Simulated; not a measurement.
# Li₂− (doublet): correlated methods under varied settings, part 2 of 2

Gaussian basis; the settings change from run to run. Earlier steps stand in the parts before.

## (7) CCSD on ROHF/cc-pVTZ

The input, in.yaml:

```yaml
crystal:
  periodic: [false, false, false]
  atoms:
    - {symbol: Li, position_ang: [0.000000, 0.000000, 0.000000]}
    - {symbol: Li, position_ang: [0.000000, 0.000000, 3.117600]}
basis:
  gaussian: {orbitals: cc-pVTZ}
total_charge: -1
magnetization: {spin_polarized: false, initial_magnetization: 1}
correlation: {method: ccsd, electrons: valence}
scf: {lower_state_search: off}
output: {forces: true}
```

Command:

```console
dft run in.yaml --threads 1 --pin off --events-out ev --progress --plain --max-ram 2393MiB
```

The log of the run:

```text
Functional definition: HF
  name "HF"
  cite "Fock, Z. Phys. 61, 126 (1930) doi:10.1007/BF01340294"
  parent pbe
  exchange = exact_x
  correlation = 0
these checks for a lower state are left out or cut short: starts, cluster_reference, orbital_swaps, neighbouring_geometries, increment
332 factors; integrals over basis functions are off by at most 1.1e-3 eV
mean field evaluation 1: about -404.5955 eV, gradient 1.7e0 eV
mean field evaluation 2: about -404.5964 eV, gradient 1.7e0 eV
mean field evaluation 4: about -404.6767 eV, gradient 1.3e-1 eV
mean field evaluation 8: about -404.6770 eV, gradient 2.2e-2 eV
mean field evaluation 16: about -404.6770 eV, gradient 2.4e-5 eV
mean field evaluation 32: about -404.7488 eV, gradient 2.4e-6 eV
mean field -404.74884687 eV, -14.8742457737 hartree, gradient 2.4e-6 eV, S^2 0.750000; 1 other end points of the search recorded, 0 dependent functions left out
reference -404.74884687 eV, -14.8742457737 hartree; 4, 3 occupied and 56, 57 virtual orbitals, 332 factors
second order -1.32570729 eV of doubles, -0.01223407 eV of singles
cycle   1  -1.59624114 eV  change   -2.6e-1 eV  update   9.1e-2
cycle   2  -1.80513468 eV  change   -2.1e-1 eV  update   5.6e-2
cycle   3  -1.80939610 eV  change   -4.3e-3 eV  update   2.6e-2
cycle   4  -1.83260962 eV  change   -2.3e-2 eV  update   1.9e-2
cycle   5  -1.84925237 eV  change   -1.7e-2 eV  update   1.4e-2
cycle   6  -1.85261048 eV  change   -3.4e-3 eV  update   8.8e-3
cycle   7  -1.85903313 eV  change   -6.4e-3 eV  update   4.1e-3
cycle   8  -1.85799375 eV  change    1.0e-3 eV  update   1.7e-3
cycle   9  -1.85909931 eV  change   -1.1e-3 eV  update   8.3e-4
cycle  10  -1.85919361 eV  change   -9.4e-5 eV  update   4.8e-4
cycle  11  -1.85904473 eV  change    1.5e-4 eV  update   2.8e-4
cycle  12  -1.85916762 eV  change   -1.2e-4 eV  update   1.5e-4
cycle  13  -1.85917130 eV  change   -3.7e-6 eV  update   8.1e-5
cycle  14  -1.85918184 eV  change   -1.1e-5 eV  update   3.9e-5
cycle  15  -1.85917010 eV  change    1.2e-5 eV  update   1.5e-5
cycle  16  -1.85916679 eV  change    3.3e-6 eV  update   4.5e-6
cycle  17  -1.85916681 eV  change   -2.7e-8 eV  update   2.1e-6
cycle  18  -1.85916693 eV  change   -1.2e-7 eV  update   1.2e-6
cycle  19  -1.85916705 eV  change   -1.2e-7 eV  update   4.4e-7
cycle  20  -1.85916703 eV  change    2.6e-8 eV  update   1.8e-7
the calculation of the forces begins
Total energy: -406.60801389 eV, -14.9425689017 hartree
Atom 0 at     0.000000     0.000000     0.000000 Å, force    -0.000000     0.000000     0.050314 eV/Å
Atom 1 at     0.000000     0.000000     3.117600 Å, force    -0.000000    -0.000000    -0.050314 eV/Å
Dipole moment:    -0.000000     0.000000     0.084856 e Å
Checks for a lower state left out: starts, cluster_reference, orbital_swaps, neighbouring_geometries, increment
```

Wall time 3.9 s (1 thread of Arm Neoverse V2, shared host).

From the report: correlation -1.8592 eV; T1 0.087; largest double amplitude 0.12.

## (8) CCSDT(Q)/B on ROHF/def2-TZVP

The input, in.yaml:

```yaml
crystal:
  periodic: [false, false, false]
  atoms:
    - {symbol: Li, position_ang: [0.000000, 0.000000, 0.000000]}
    - {symbol: Li, position_ang: [0.000000, 0.000000, 3.117600]}
basis:
  gaussian: {orbitals: def2-TZVP}
total_charge: -1
magnetization: {spin_polarized: false, initial_magnetization: 1}
correlation: {method: ccsdt_q_b, electrons: valence}
```

Same command.

The log of the run:

```text
Functional definition: HF
  name "HF"
  cite "Fock, Z. Phys. 61, 126 (1930) doi:10.1007/BF01340294"
  parent pbe
  exchange = exact_x
  correlation = 0
473 factors; integrals over basis functions are off by at most 1.1e-7 eV
mean field evaluation 1: about -404.4913 eV, gradient 1.1e0 eV
mean field evaluation 2: about -404.4909 eV, gradient 1.2e0 eV
mean field evaluation 4: about -404.5288 eV, gradient 9.3e-2 eV
mean field evaluation 8: about -404.5288 eV, gradient 1.2e-6 eV
mean field evaluation 16: about -404.5704 eV, gradient 2.7e-1 eV
mean field evaluation 32: about -404.5256 eV, gradient 3.5e-1 eV
mean field evaluation 64: about -404.5402 eV, gradient 1.0e0 eV
mean field evaluation 96: about -403.1962 eV, gradient 9.8e-2 eV
mean field evaluation 128: about -398.7890 eV, gradient 5.3e-1 eV
mean field evaluation 160: about -400.2995 eV, gradient 1.2e-3 eV
mean field evaluation 192: about -402.9767 eV, gradient 4.6e-4 eV
mean field evaluation 224: about -402.9697 eV, gradient 6.3e-1 eV
mean field -404.58370986 eV, -14.8681771007 hartree, gradient 2.6e-6 eV, S^2 0.750000; 10 other end points of the search recorded, 0 dependent functions left out
mean field evaluation 256: about -404.6008 eV, gradient 1.1e0 eV
determinant -404.58370986 eV, -14.8681771007 hartree, with singles and doubles -407.54835793 eV, -14.9771259077 hartree
determinant -404.52880102 eV, -14.8661592380 hartree, with singles and doubles -407.56993428 eV, -14.9779188240 hartree
determinant -403.19521821 eV, -14.8171509735 hartree, with singles and doubles -406.15143132 eV, -14.9257898018 hartree
determinant -403.18501425 eV, -14.8167759850 hartree, with singles and doubles -406.51949696 eV, -14.9393159644 hartree
determinant -402.97666949 eV, -14.8091194565 hartree, with singles and doubles -406.41664831 eV, -14.9355363462 hartree
determinant -401.51850451 eV, -14.7555328818 hartree, with singles and doubles -405.28050553 eV, -14.8937838692 hartree
determinant -404.58370986 eV, -14.8681771007 hartree, with singles and doubles -407.57030719 eV, -14.9779325280 hartree
determinant -404.52880102 eV, -14.8661592380 hartree, with singles and doubles -407.57278958 eV, -14.9780237542 hartree
mean field evaluation 288: about -404.5288 eV, gradient 9.6e-7 eV
reference -404.52880102 eV, -14.8661592380 hartree; 4, 3 occupied and 24, 25 virtual orbitals, 473 factors
second order -2.29240040 eV of doubles, -0.06521897 eV of singles
cycle   1  -2.81973890 eV  change   -4.6e-1 eV  update   1.0e-1
cycle   2  -3.08077756 eV  change   -2.6e-1 eV  update   5.2e-2
cycle   3  -3.06649980 eV  change    1.4e-2 eV  update   1.4e-2
cycle   4  -3.09062780 eV  change   -2.4e-2 eV  update   6.5e-3
cycle   5  -3.08905120 eV  change    1.6e-3 eV  update   3.8e-3
cycle   6  -3.08526930 eV  change    3.8e-3 eV  update   2.1e-3
cycle   7  -3.08883481 eV  change   -3.6e-3 eV  update   9.3e-4
cycle   8  -3.08798530 eV  change    8.5e-4 eV  update   2.9e-4
cycle   9  -3.08807218 eV  change   -8.7e-5 eV  update   8.5e-5
cycle  10  -3.08806633 eV  change    5.9e-6 eV  update   2.5e-5
cycle  11  -3.08806693 eV  change   -6.0e-7 eV  update   8.4e-6
cycle  12  -3.08806719 eV  change   -2.6e-7 eV  update   3.1e-6
cycle  13  -3.08806736 eV  change   -1.7e-7 eV  update   1.1e-6
cycle  14  -3.08806707 eV  change    2.9e-7 eV  update   4.9e-7
perturbative correction -0.00067452 eV, -0.0000247881 hartree
Total energy: -407.61754261 eV, -14.9796683978 hartree
```

It took 3.6 s on 1 thread of Arm Neoverse V2, shared host.

From the report: correlation -3.0887 eV; T1 0.044; largest double amplitude 0.20.

## (9) NEVPT4(SD)(1,4)/def2-SVP

The input, in.yaml:

```yaml
crystal:
  periodic: [false, false, false]
  atoms:
    - {symbol: Li, position_ang: [0.000000, 0.000000, 0.000000]}
    - {symbol: Li, position_ang: [0.000000, 0.000000, 3.117600]}
basis:
  gaussian: {orbitals: def2-SVP, point_charges: [{charge: 0.50, position_ang: [4.664, 0.426, -0.835]}]}
total_charge: -1
magnetization: {spin_polarized: false, initial_magnetization: 1}
correlation: {method: fic_nevpt4_sd, electrons: valence, active_space: {window: {electrons: 1, orbitals: 4}}}
```

Same command.

The log of the run:

```text
Functional definition: HF
  name "HF"
  cite "Fock, Z. Phys. 61, 126 (1930) doi:10.1007/BF01340294"
  parent pbe
  exchange = exact_x
  correlation = 0
259 factors; integrals over basis functions are off by at most 1.6e-4 eV
mean field evaluation 1: about -405.5542 eV, gradient 1.5e0 eV
mean field evaluation 2: about -405.5638 eV, gradient 1.5e0 eV
mean field evaluation 4: about -405.6342 eV, gradient 1.4e-1 eV
mean field evaluation 8: about -405.6351 eV, gradient 8.5e-2 eV
mean field evaluation 16: about -405.6547 eV, gradient 8.6e-4 eV
mean field evaluation 32: about -405.6229 eV, gradient 1.1e-1 eV
mean field -405.65471448 eV, -14.9075357945 hartree, gradient 7.0e-6 eV, S^2 0.750000; 2 other end points of the search recorded, 0 dependent functions left out
reference -405.65471448 eV, -14.9075357945 hartree; 4, 3 occupied and 14, 15 virtual orbitals, 259 factors
state -405.65471448 eV, -14.9075357945 hartree
state -405.65471448 eV, -14.9075357945 hartree; corrected -406.64269609 eV, -14.9438434488 hartree
WARN: 3 active orbitals are nearly empty or full. The corrections depend on them more than the energy does, and are more stable in an active space without them
Total energy: -406.64269609 eV, -14.9438434488 hartree
```

Wall time 0.21 s (1 thread of Arm Neoverse V2, shared host).

From the report: 4 determinants; active occupations 1.00, 0.00, 0.00, 0.00. The report marks this result as in doubt.

## (10) CCSD(T)/STO-3G

The input, in.yaml:

```yaml
crystal:
  periodic: [false, false, false]
  atoms:
    - {symbol: Li, position_ang: [0.000000, 0.000000, 0.000000]}
    - {symbol: Li, position_ang: [0.000000, 0.000000, 3.117600]}
basis:
  gaussian: {orbitals: STO-3G}
total_charge: -1
magnetization: {spin_polarized: true, initial_magnetization: 1}
hamiltonian: {xc: {name: B3LYP}}
correlation: {method: ccsd_t, electrons: outside_noble_gas}
accuracy: high
```

Same command.

The log of the run:

```text
Functional definition: B3LYP
  name "B3LYP"
  cite "Stephens, Devlin, Chabalowski & Frisch, J. Phys. Chem. 98, 11623 (1994) doi:10.1021/j100096a001"
  cite "Becke, Phys. Rev. A 38, 3098 (1988) doi:10.1103/PhysRevA.38.3098"
  cite "Lee, Yang & Parr, Phys. Rev. B 37, 785 (1988) doi:10.1103/PhysRevB.37.785"
  cite "Vosko, Wilk & Nusair, Can. J. Phys. 58, 1200 (1980) doi:10.1139/p80-159"
  parameter a0 = 0.2
  parameter ax = 0.72
  parameter ac = 0.81
  exchange = (1 - a0 - ax)*slater_x + ax*b88_x + a0*exact_x
  correlation = (1 - ac)*vwn_rpa_c + ac*lyp_c
149 factors; integrals over basis functions are off by at most 5.6e-8 eV
mean field evaluation 1: about -400.8416 eV, gradient 1.1e0 eV
mean field evaluation 2: about -400.8453 eV, gradient 1.1e0 eV
mean field evaluation 4: about -400.9817 eV, gradient 3.4e-1 eV
mean field evaluation 8: about -400.9986 eV, gradient 9.3e-3 eV
mean field evaluation 16: about -400.9986 eV, gradient 1.1e-6 eV
mean field evaluation 32: about -400.9986 eV, gradient 7.3e-8 eV
mean field -400.99861160 eV, -14.7364271699 hartree, gradient 7.3e-8 eV, S^2 0.894132; 4 other end points of the search recorded, 0 dependent functions left out
2 core orbitals not correlated: weight in the atoms' cores, before any rotation towards them, 0.999 or more for the frozen orbitals, at most 0.000 for the correlated occupied ones
reference -396.76197115 eV, -14.5807335049 hartree; 2, 1 occupied and 6, 7 virtual orbitals, 149 factors
second order -0.40794657 eV of doubles, -0.06299832 eV of singles
cycle   1  -0.68526910 eV  change   -2.1e-1 eV  update   8.1e-2
cycle   2  -0.85722277 eV  change   -1.7e-1 eV  update   4.6e-2
cycle   3  -0.90553152 eV  change   -4.8e-2 eV  update   2.8e-2
cycle   4  -0.95536468 eV  change   -5.0e-2 eV  update   1.6e-2
cycle   5  -0.94966433 eV  change    5.7e-3 eV  update   7.6e-3
cycle   6  -0.96989783 eV  change   -2.0e-2 eV  update   2.8e-3
cycle   7  -0.95292414 eV  change    1.7e-2 eV  update   1.9e-3
cycle   8  -0.95796717 eV  change   -5.0e-3 eV  update   1.3e-3
cycle   9  -0.95975351 eV  change   -1.8e-3 eV  update   4.0e-4
cycle  10  -0.95990293 eV  change   -1.5e-4 eV  update   5.7e-5
cycle  11  -0.96000477 eV  change   -1.0e-4 eV  update   2.4e-5
cycle  12  -0.95999887 eV  change    5.9e-6 eV  update   3.1e-6
cycle  13  -0.96000351 eV  change   -4.6e-6 eV  update   1.6e-6
cycle  14  -0.96000216 eV  change    1.3e-6 eV  update   3.0e-7
cycle  15  -0.96000232 eV  change   -1.6e-7 eV  update   7.4e-8
cycle  16  -0.96000236 eV  change   -3.8e-8 eV  update   3.5e-8
cycle  17  -0.96000234 eV  change    2.5e-8 eV  update   6.4e-8
cycle  18  -0.96000224 eV  change    9.5e-8 eV  update   4.3e-8
cycle  19  -0.96000225 eV  change   -4.5e-9 eV  update   8.4e-9
cycle  20  -0.96000225 eV  change   1.9e-10 eV  update   3.6e-9
cycle  21  -0.96000225 eV  change   -1.1e-9 eV  update   2.0e-9
cycle  22  -0.96000225 eV  change  -9.6e-10 eV  update   1.4e-9
cycle  23  -0.96000225 eV  change   7.2e-10 eV  update  8.4e-10
cycle  24  -0.96000225 eV  change  -5.0e-10 eV  update  6.1e-10
cycle  25  -0.96000225 eV  change   6.2e-11 eV  update  4.0e-10
cycle  26  -0.96000225 eV  change   1.3e-10 eV  update  1.6e-10
perturbative correction -0.01022362 eV, -0.0003757110 hartree
Total energy: -397.73219702 eV, -14.6163886478 hartree
```

Run time: 1.4 s. Hardware: 1 thread of Arm Neoverse V2, shared host.

From the report: ⟨S²⟩ of the determinant 0.894 (pure doublet: 0.75); correlation -0.9702 eV; T1 0.029; largest double amplitude 0.25. The orbitals are Kohn-Sham ones, so correlation energy and T1 don't compare with those on Hartree-Fock orbitals.

## (11) All runs side by side

 † marks a result that the program doubts.

| level | correlated | functions | energy (eV) | time |
| --- | --- | --- | --- | --- |
| BCCD(T)/def2-TZVP (on B3LYP orbitals) | outside noble gas | 28 | -405.6168 | 1.6 s |
| CISDT/cc-pVTZ-DK | outside noble gas | 60 | -405.9760 | 3.3 s |
| CISD/STO-3G | all | 10 | -397.7107 | 0.09 s |
| CISDT/def2-SVPD | outside noble gas | 24 | -405.4310 | 0.57 s |
| NEVPT4(SD)(3,9)/6-31G (relativity set) | outside noble gas | 18 | -405.5523 | 1.1 s |
| CCSD on ROHF/cc-pVTZ | valence | 60 | -406.6080 | 3.9 s |
| CCSDT(Q)/B on ROHF/def2-TZVP | valence | 28 | -407.6175 | 3.6 s |
| NEVPT4(SD)(1,4)/def2-SVP (beside a point charge) † | valence | 18 | -406.6427 | 0.21 s |
| CCSD(T)/STO-3G (on B3LYP orbitals) | outside noble gas | 10 | -397.7322 | 1.4 s |

## (12) Outcome

What follows sums up all 2 parts.

```
quantity                        value
    runs                            9
quickest          CISD/STO-3G, 0.09 s
 slowest  CCSD on ROHF/cc-pVTZ, 3.9 s
```

What this shows: Total energies in different bases, with other cores or another treatment of relativity can't be set against each other. CCSD on ROHF/cc-pVTZ took 44 times as long as CISD/STO-3G; the jobs differ in more than the method.
